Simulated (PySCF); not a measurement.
# NClO (nitrosyl chloride): revPBE/cc-pVTZ

Aim: the vertical ionisation energy of NClO (nitrosyl chloride) at revPBE/cc-pVTZ, from 2 runs. Input form: a Python script.

The calculation is run with PySCF 2.14.0.

1 further run of the same task is left out (set aside as unsound or not needed).

**The experiment to reproduce.**

From NIST CCCBDB, for the gas: dipole moment 1.9 D.

How close the calculation comes is told below.

**1. Starting point**

The species is NClO (3 atoms), meant as a singlet with charge 0. SMILES: `O=NCl`. Geometry: relaxed at PBE0-D4/def2-TZVP.

Bond lengths: O1–N2 1.127 Å, N2–Cl3 1.944 Å. Angles: O1–N2–Cl3 113.9°.

**2. The energy at revPBE/cc-pVTZ**

File run.py:

```python
from pyscf import gto, dft

mol = gto.M(
    atom=[
    ('O', (1.000080, -0.338330, 0.513880)),
    ('N', (0.052050, -0.599550, -0.035840)),
    ('Cl', (-1.052130, 0.937900, -0.478040)),
],
    basis='cc-pvtz',
    max_memory=1860,
    verbose=4,
)

mf = dft.RKS(mol, xc='revpbe')
mf.grids.level = 5
mf.conv_tol = 1e-10
mf.kernel()
if not mf.converged:
    mf = mf.newton().run(mf.mo_coeff, mf.mo_occ)

e_final = mf.e_tot
print('E(%s) = %.9f' % ('REVPBE', e_final))
```

On the command line:

```console
$ OMP_NUM_THREADS=1 python run.py
```

Output:

```text
PySCF version 2.14.0

[INPUT] num. atoms = 3
[INPUT] num. electrons = 32
[INPUT] charge = 0
[INPUT] spin (= nelec alpha-beta = 2S) = 0
[INPUT] symmetry False subgroup None
[INPUT] Mole.unit = angstrom
[INPUT] Symbol           X                Y                Z      unit          X                Y                Z       unit  Magmom
[INPUT]  1 O      1.000080000000  -0.338330000000   0.513880000000 AA    1.889877302655  -0.639351039724   0.971092460891 Bohr   0.0
[INPUT]  2 N      0.052050000000  -0.599550000000  -0.035840000000 AA    0.098360244784  -1.132985297983  -0.067727784304 Bohr   0.0
[INPUT]  3 Cl    -1.052130000000   0.937900000000  -0.478040000000 AA   -1.988237547439   1.772374132230  -0.903364676587 Bohr   0.0

nuclear repulsion = 86.2494625031143
number of shells = 27
number of NR pGTOs = 143
number of NR cGTOs = 94
basis = cc-pvtz
ecp = {}

******** <class 'pyscf.dft.rks.RKS'> ********
method = RKS
initial guess = minao
damping factor = 0
level_shift factor = 0
DIIS = <class 'pyscf.scf.diis.CDIIS'>
diis_start_cycle = 1
diis_space = 8
diis_damp = 0
SCF conv_tol = 1e-10
SCF conv_tol_grad = None
SCF max_cycles = 50
direct_scf = True
direct_scf_tol = 1e-13
XC library pyscf.dft.libxc version 7.0.0
    S. Lehtola, C. Steigemann, M. J.T. Oliveira, and M. A.L. Marques.,  SoftwareX 7, 1–5 (2018)
XC functionals = revpbe
    Y. Zhang and W. Yang.,  Phys. Rev. Lett. 80, 890 (1998)
    J. P. Perdew, K. Burke, and M. Ernzerhof.,  Phys. Rev. Lett. 77, 3865 (1996)
    J. P. Perdew, K. Burke, and M. Ernzerhof.,  Phys. Rev. Lett. 78, 1396 (1997)
radial grids:
    Treutler-Ahlrichs [JCP 102, 346 (1995); DOI:10.1063/1.469408] (M4) radial grids

becke partition: Becke, JCP 88, 2547 (1988); DOI:10.1063/1.454033
pruning grids: <function nwchem_prune>
grids dens level: 5
symmetrized grids: False
atomic radii adjust function: <function treutler_atomic_radii_adjust>
small_rho_cutoff = 0
Set gradient conv threshold to 1e-05
Initial guess from minao.
tot grids = 128144
init E= -590.392500302493
  HOMO = -0.277212065457123  LUMO = -0.128122756791326  gap/eV = 4.05693
cycle= 1 E= -589.929054729033  delta_E= 0.463  |g|= 0.752  |ddm|= 1.65
  HOMO = -0.191812191507711  LUMO = -0.186369052412653  gap/eV = 0.14812
cycle= 2 E= -587.337760093818  delta_E= 2.59  |g|= 2.92  |ddm|= 2.19
  HOMO = -0.244675961812794  LUMO = -0.11268060366185  gap/eV = 3.59178
cycle= 3 E= -589.568219059674  delta_E= -2.23  |g|= 1.56  |ddm|= 2.27
  HOMO = -0.245847859102459  LUMO = -0.169888841580509  gap/eV = 2.06695
cycle= 4 E= -590.020406997184  delta_E= -0.452  |g|= 0.372  |ddm|= 1.07
  HOMO = -0.265031769931775  LUMO = -0.175514257709983  gap/eV = 2.43590
cycle= 5 E= -590.057861582703  delta_E= -0.0375  |g|= 0.072  |ddm|= 0.241
  HOMO = -0.260557260829829  LUMO = -0.168444569871644  gap/eV = 2.50651
cycle= 6 E= -590.059071691043  delta_E= -0.00121  |g|= 0.0292  |ddm|= 0.0422
  HOMO = -0.262512938396582  LUMO = -0.168953211090404  gap/eV = 2.54589
cycle= 7 E= -590.059337022934  delta_E= -0.000265  |g|= 0.00276  |ddm|= 0.0256
  HOMO = -0.262725299669246  LUMO = -0.169165823203798  gap/eV = 2.54588
cycle= 8 E= -590.059337977844  delta_E= -9.55e-07  |g|= 0.00135  |ddm|= 0.00201
  HOMO = -0.262661675353657  LUMO = -0.169062280235483  gap/eV = 2.54697
cycle= 9 E= -590.059338454198  delta_E= -4.76e-07  |g|= 0.000486  |ddm|= 0.000777
  HOMO = -0.262680103119532  LUMO = -0.169053917489352  gap/eV = 2.54770
cycle= 10 E= -590.059338526694  delta_E= -7.25e-08  |g|= 6.2e-05  |ddm|= 0.000435
  HOMO = -0.262679657861277  LUMO = -0.169053748250839  gap/eV = 2.54769
cycle= 11 E= -590.059338527432  delta_E= -7.38e-10  |g|= 1.03e-05  |ddm|= 3.55e-05
  HOMO = -0.262679398175077  LUMO = -0.169053836931985  gap/eV = 2.54768
cycle= 12 E= -590.059338527462  delta_E= -3e-11  |g|= 3.88e-06  |ddm|= 9.21e-06
  HOMO = -0.262679188173346  LUMO = -0.169054059900958  gap/eV = 2.54767
Extra cycle  E= -590.059338527429  delta_E= 3.27e-11  |g|= 1.32e-05  |ddm|= 1.01e-05
converged SCF energy = -590.059338527429
E(REVPBE) = -590.059338527
```

Wall time 11 s (1 thread of Arm Neoverse V1, shared host); peak memory 0.45 GiB.

**3. The doublet cation at the same level**

File run.py:

```python
from pyscf import gto, dft

mol = gto.M(
    atom=[
    ('O', (1.000080, -0.338330, 0.513880)),
    ('N', (0.052050, -0.599550, -0.035840)),
    ('Cl', (-1.052130, 0.937900, -0.478040)),
],
    verbose=4,
    basis='cc-pvtz',
    charge=1,
    max_memory=1860,
    spin=1,
)

calc0 = dft.UKS(mol)
calc0.xc = 'revpbe'
calc0.grids.level = 5
calc0.conv_tol = 1e-10
calc0.kernel()
if not calc0.converged:
    calc0 = calc0.newton().run(calc0.mo_coeff, calc0.mo_occ)

e_final = calc0.e_tot
print(f'total energy: {e_final:.8f} hartree')
```

On the command line:

```console
$ OMP_NUM_THREADS=1 python run.py
```

Output:

```text
PySCF version 2.14.0

[INPUT] num. atoms = 3
[INPUT] num. electrons = 31
[INPUT] charge = 1
[INPUT] spin (= nelec alpha-beta = 2S) = 1
[INPUT] symmetry False subgroup None
[INPUT] Mole.unit = angstrom
[INPUT] Symbol           X                Y                Z      unit          X                Y                Z       unit  Magmom
[INPUT]  1 O      1.000080000000  -0.338330000000   0.513880000000 AA    1.889877302655  -0.639351039724   0.971092460891 Bohr   0.0
[INPUT]  2 N      0.052050000000  -0.599550000000  -0.035840000000 AA    0.098360244784  -1.132985297983  -0.067727784304 Bohr   0.0
[INPUT]  3 Cl    -1.052130000000   0.937900000000  -0.478040000000 AA   -1.988237547439   1.772374132230  -0.903364676587 Bohr   0.0

nuclear repulsion = 86.2494625031143
number of shells = 27
number of NR pGTOs = 143
number of NR cGTOs = 94
basis = cc-pvtz
ecp = {}

******** <class 'pyscf.dft.uks.UKS'> ********
method = UKS
initial guess = minao
damping factor = 0
level_shift factor = 0
DIIS = <class 'pyscf.scf.diis.CDIIS'>
diis_start_cycle = 1
diis_space = 8
diis_damp = 0
SCF conv_tol = 1e-10
SCF conv_tol_grad = None
SCF max_cycles = 50
direct_scf = True
direct_scf_tol = 1e-13
number electrons alpha = 16  beta = 15
XC library pyscf.dft.libxc version 7.0.0
    S. Lehtola, C. Steigemann, M. J.T. Oliveira, and M. A.L. Marques.,  SoftwareX 7, 1–5 (2018)
XC functionals = revpbe
    Y. Zhang and W. Yang.,  Phys. Rev. Lett. 80, 890 (1998)
    J. P. Perdew, K. Burke, and M. Ernzerhof.,  Phys. Rev. Lett. 77, 3865 (1996)
    J. P. Perdew, K. Burke, and M. Ernzerhof.,  Phys. Rev. Lett. 78, 1396 (1997)
radial grids:
    Treutler-Ahlrichs [JCP 102, 346 (1995); DOI:10.1063/1.469408] (M4) radial grids

becke partition: Becke, JCP 88, 2547 (1988); DOI:10.1063/1.454033
pruning grids: <function nwchem_prune>
grids dens level: 5
symmetrized grids: False
atomic radii adjust function: <function treutler_atomic_radii_adjust>
small_rho_cutoff = 0
Set gradient conv threshold to 1e-05
tot grids = 128144
init E= -590.392500302493
[... the frontier-level lines of each cycle are left out ...]


cycle= 1 E= -589.475006768538  delta_E= 0.917  |g|= 0.597  |ddm|= 1.17
cycle= 2 E= -585.928227701745  delta_E= 3.55  |g|=  2.4  |ddm|= 1.64
cycle= 3 E= -588.831430430575  delta_E= -2.9  |g|= 1.41  |ddm|= 1.62
cycle= 4 E= -589.398528079174  delta_E= -0.567  |g|= 0.669  |ddm|= 1.11
cycle= 5 E= -589.5826279771  delta_E= -0.184  |g|= 0.331  |ddm|= 0.279
cycle= 6 E= -589.650293142958  delta_E= -0.0677  |g|= 0.0443  |ddm|= 0.438
cycle= 7 E= -589.651187863011  delta_E= -0.000895  |g|= 0.0215  |ddm|= 0.0573
cycle= 8 E= -589.651397715918  delta_E= -0.00021  |g|= 0.0145  |ddm|= 0.0493
cycle= 9 E= -589.651466499421  delta_E= -6.88e-05  |g|= 0.0108  |ddm|= 0.0123
cycle= 10 E= -589.651532341999  delta_E= -6.58e-05  |g|= 0.00319  |ddm|= 0.0069
cycle= 11 E= -589.651534970179  delta_E= -2.63e-06  |g|= 0.00231  |ddm|= 0.00504
cycle= 12 E= -589.651538382602  delta_E= -3.41e-06  |g|= 0.000428  |ddm|= 0.00185
cycle= 13 E= -589.651538444554  delta_E= -6.2e-08  |g|= 0.000305  |ddm|= 0.000238
cycle= 14 E= -589.651538494064  delta_E= -4.95e-08  |g|= 7.01e-05  |ddm|= 0.000291
cycle= 15 E= -589.651538496649  delta_E= -2.59e-09  |g|= 3.05e-05  |ddm|= 8.6e-05
cycle= 16 E= -589.65153849715  delta_E= -5.01e-10  |g|= 5.97e-06  |ddm|= 2.2e-05
cycle= 17 E= -589.651538497174  delta_E= -2.41e-11  |g|= 2.14e-06  |ddm|= 8.78e-06
Extra cycle  E= -589.651538497099  delta_E= 7.55e-11  |g|= 1.12e-05  |ddm|= 1.42e-05
converged SCF energy = -589.651538497099  <S^2> = 0.75709335  2S+1 = 2.0070808
total energy: -589.65153850 hartree
```

Wall time 25 s (1 thread of Arm Neoverse V1, shared host); peak memory 0.47 GiB.

**4. Results**

At revPBE/cc-pVTZ:

| quantity | value |
| --- | --- |
| singlet NClO: total energy | -590.05934 Eh |
| singlet NClO: dipole moment | 1.72 D |
| singlet NClO: HOMO energy | -7.15 eV |
| singlet NClO: LUMO energy | -4.60 eV |
| singlet NClO: HOMO–LUMO gap | 2.55 eV |
| doublet cation: total energy | -589.65154 Eh |
| doublet cation: HOMO energy (highest over α and β) | -15.62 eV |
| doublet cation: LUMO energy (lowest over α and β) | -15.03 eV |
| doublet cation: ⟨S²⟩ | 0.757 |
| vertical ionisation energy (to the doublet cation) | 11.097 eV |

In words: Removing an electron at fixed nuclei costs 11.10 eV (256 kcal/mol). −ε(HOMO) before ionisation, 7.15 eV, is 3.95 eV below this ionisation energy. Mulliken charges (singlet NClO) run from -0.17 on Cl3 to +0.10 on N2; they depend strongly on the basis. At revPBE/cc-pVTZ: Experiment gives 1.90 D for the dipole moment (NIST CCCBDB), so the computed value is 0.18 D (10 %) too low.
